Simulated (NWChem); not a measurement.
# HBS (hydrogen boron sulfide): HF/3-21G

We compute energy and gradient of HBS (hydrogen boron sulfide). 

The results are computed with NWChem 7.3.0.

3 further runs of the same task are left out: 3 set aside as unsound or not needed. Runs told in other sessions of the task aren't counted.

**The experiment to reproduce.**

NIST CCCBDB quotes, for the gas: dipole moment 1.3 D.

The results are compared with them further down.

## (1) The system as given

HBS has 3 atoms, charge 0, and is taken as a singlet. SMILES: `B=S`. Geometry: relaxed at PBE0-D4/def2-TZVP.

Bond lengths: B1–S2 1.598 Å, B1–H3 1.175 Å. Angles: S2–B1–H3 180.0°.

## (2) Energy and forces at HF/3-21G

bhs.nw

```
start bhs
title "BHS"
memory 2200 mb
charge 0

geometry units bohr noautosym nocenter noautoz
B   -0.07305681  -0.02751441   0.25464060
S    0.75432198   0.27899917  -2.63293651
H   -0.68126517  -0.25148475   2.37827702
end

basis spherical bse
B library 3-21G
S library 3-21G
H library 3-21G
end

scf
thresh 1e-08
maxiter 80
noprint "final vectors analysis"
end

task scf gradient
```

The run is started by

```
$ nwchem bhs.nw > bhs.out
```

Output:

```text
Northwest Computational Chemistry Package (NWChem) 7.3.0
             --------------------------------------------------------

           Job information
           ---------------

    nwchem branch   = 7.3.0
    use scalapack   = T
    input           = bhs.nw
    prefix          = bhs.
    data base       = ./bhs.db
    status          = startup
    nproc           =        1

           Memory information
           ------------------

    heap     =     72089596 doubles =      550.0 Mbytes
    stack    =     72089601 doubles =      550.0 Mbytes
    global   =    144179200 doubles =     1100.0 Mbytes (distinct from heap & stack)
    total    =    288358397 doubles =     2200.0 Mbytes
    verify   = yes
    hardfail = no

           Directory information
           ---------------------

  0 permanent = .
  0 scratch   = .

                                NWChem Input Module
                                -------------------

                                        BHS
                                        ---

                             Geometry "geometry" -> ""
                             -------------------------

 Output coordinates in a.u. (scale by  1.000000000 to convert to a.u.)

  No.       Tag          Charge          X              Y              Z
 ---- ---------------- ---------- -------------- -------------- --------------
    1 B                    5.0000    -0.07305681    -0.02751441     0.25464060
    2 S                   16.0000     0.75432198     0.27899917    -2.63293651
    3 H                    1.0000    -0.68126517    -0.25148475     2.37827702

      Atomic Mass
      -----------

      B                 11.009310
      S                 31.972070
      H                  1.007825

 Effective nuclear repulsion energy (a.u.)      31.8010848174

            Nuclear Dipole moment (a.u.)
            ----------------------------
        X                 Y               Z
 ---------------- ---------------- ----------------
    11.0226024600     4.0749299200   -38.4755041400

            XYZ format geometry
            -------------------
     3
 geometry
 B                    -0.03866000    -0.01456000     0.13475001
 S                     0.39917003     0.14764001    -1.39329010
 H                    -0.36051003    -0.13308001     1.25853009

 ==============================================================================
                                internuclear distances
 ------------------------------------------------------------------------------
       center one      |      center two      | atomic units |       a.u.
 ------------------------------------------------------------------------------
    2 S                |   1 B                |     3.01937  |     3.01937
    3 H                |   1 B                |     2.22034  |     2.22034
 ------------------------------------------------------------------------------
                         number of included internuclear distances:          2
 ==============================================================================

 ==============================================================================
                                 internuclear angles
 ------------------------------------------------------------------------------
        center 1       |       center 2       |       center 3       |  degrees
 ------------------------------------------------------------------------------
    2 S                |   1 B                |   3 H                |   179.96
 ------------------------------------------------------------------------------
                            number of included internuclear angles:          1
 ==============================================================================

                      Basis "ao basis" -> "" (spherical)
                      -----
  [basis functions not shown]

 Summary of "ao basis" -> "" (spherical)
 ------------------------------------------------------------------------------
       Tag                 Description            Shells   Functions and Types
 ---------------- ------------------------------  ------  ---------------------
 B                           3-21G                   5        9   3s2p
 S                           3-21G                   7       13   4s3p
 H                           3-21G                   2        2   2s

                                 NWChem SCF Module
                                 -----------------

                                        BHS

  ao basis        = "ao basis"
  functions       =    24
  atoms           =     3
  closed shells   =    11
  open shells     =     0
  charge          =   0.00
  wavefunction    = RHF
  input vectors   = atomic
  output vectors  = ./bhs.movecs
  use symmetry    = F
  symmetry adapt  = F

 Summary of "ao basis" -> "ao basis" (spherical)
 ------------------------------------------------------------------------------
       Tag                 Description            Shells   Functions and Types
 ---------------- ------------------------------  ------  ---------------------
 B                           3-21G                   5        9   3s2p
 S                           3-21G                   7       13   4s3p
 H                           3-21G                   2        2   2s

 Forming initial guess at       0.0s

      Superposition of Atomic Density Guess
      -------------------------------------

 Sum of atomic energies:        -420.42835059

      Non-variational initial energy
      ------------------------------

 Total energy =    -420.936312
 1-e energy   =    -642.858375
 2-e energy   =     190.120977
 HOMO         =      -0.366599
 LUMO         =       0.034138

 Starting SCF solution at       0.0s

 ----------------------------------------------
         Quadratically convergent ROHF

 Convergence threshold     :          1.000E-08
 Maximum no. of iterations :           80
 Final Fock-matrix accuracy:          1.000E-10
 ----------------------------------------------

              iter       energy          gnorm     gmax       time
             ----- ------------------- --------- --------- --------
                 1     -420.6484029024  6.62D-01  2.56D-01      0.0
                 2     -420.6927611378  1.79D-01  6.82D-02      0.1
                 3     -420.6971289514  1.15D-02  6.41D-03      0.1
                 4     -420.6971468551  6.21D-05  2.67D-05      0.1
                 5     -420.6971468556  3.64D-09  1.97D-09      0.2

       Final RHF  results
       ------------------

         Total SCF energy =   -420.697146855595
      One-electron energy =   -643.744900239629
      Two-electron energy =    191.246668566642
 Nuclear repulsion energy =     31.801084817391

        Time for solution =      0.2s

             Final eigenvalues
             -----------------

              1
    1  -91.3092
    2   -8.9110
    3   -7.6542
    4   -6.5857
    5   -6.5821
    6   -6.5821
    7   -0.9984
    8   -0.6607
    9   -0.5196
   10   -0.4114
   11   -0.4114
   12    0.0874
   13    0.0874
   14    0.2311
   15    0.4461
   16    0.5376
   17    0.6206
   18    0.6206
   19    0.6453
   20    0.7612
   21    0.7612

 center of mass
 --------------
 x =   0.51436106 y =   0.19013332 z =  -1.79544336

 moments of inertia (a.u.)
 ------------------
          87.222268284375          -2.621466945579          24.712572146526
          -2.621466945579          93.332280322303           9.149431334640
          24.712572146526           9.149431334640           8.051126818801

  Mulliken analysis of the total density
  --------------------------------------

    Atom       Charge   Shell Charges
 -----------   ------   -------------------------------------------------------
    1 B    5     4.96   1.99  0.48  1.14  0.61  0.74
    2 S   16    16.08   2.00  1.96  5.89  1.01  2.42  0.96  1.85
    3 H    1     0.95   0.44  0.51

       Multipole analysis of the density wrt the origin
       ------------------------------------------------

     L   x y z        total         open         nuclear
     -   - - -        -----         ----         -------
     0   0 0 0     -0.000000      0.000000     22.000000

     1   1 0 0     -0.259977      0.000000     11.022602
     1   0 1 0     -0.096306      0.000000      4.074930
     1   0 0 1      0.907332      0.000000    -38.475504

     2   2 0 0    -15.204778      0.000000      9.594835
     2   1 1 0     -0.045696      0.000000      3.548662
     2   1 0 1      0.432451      0.000000    -33.490564
     2   0 2 0    -15.097765      0.000000      1.312478
     2   0 1 1      0.159531      0.000000    -12.386525
     2   0 0 2    -16.590669      0.000000    116.898085

                              NWChem Gradients Module
                              -----------------------

                                        BHS

  wavefunction    =   RHF

                         RHF ENERGY GRADIENTS

    atom               coordinates                        gradient
                 x          y          z           x          y          z
   1 B      -0.073057  -0.027514   0.254641    0.007816   0.002849  -0.027311
   2 S       0.754322   0.278999  -2.632937   -0.005303  -0.001948   0.018521
   3 H      -0.681265  -0.251485   2.378277   -0.002513  -0.000902   0.008790

                 ----------------------------------------
                 |  Time  |  1-e(secs)   |  2-e(secs)   |
                 ----------------------------------------
                 |  CPU   |       0.00   |       0.07   |
                 ----------------------------------------
                 |  WALL  |       0.00   |       0.07   |
                 ----------------------------------------

 Task  times  cpu:        0.2s     wall:        0.2s
 Total times  cpu:        0.3s     wall:        0.3s
```

Run time: 0.72 s. Hardware: 1 thread of Intel Xeon 6975P-C (Granite Rapids), shared host; peak memory 0.1 GiB.

## (3) Outcome

At HF/3-21G:

| quantity | value |
| --- | --- |
| total energy | -420.69715 Eh |
| dipole moment | 2.41 D |
| largest force on an atom | 1.468 eV/Å |

**Reading.** The largest force is 1.47 eV/Å: the shape isn't a stationary point for this species at this level. Experiment gives 1.30 D for the dipole moment (NIST CCCBDB), so the computed value is 1.11 D (85 %) too high.
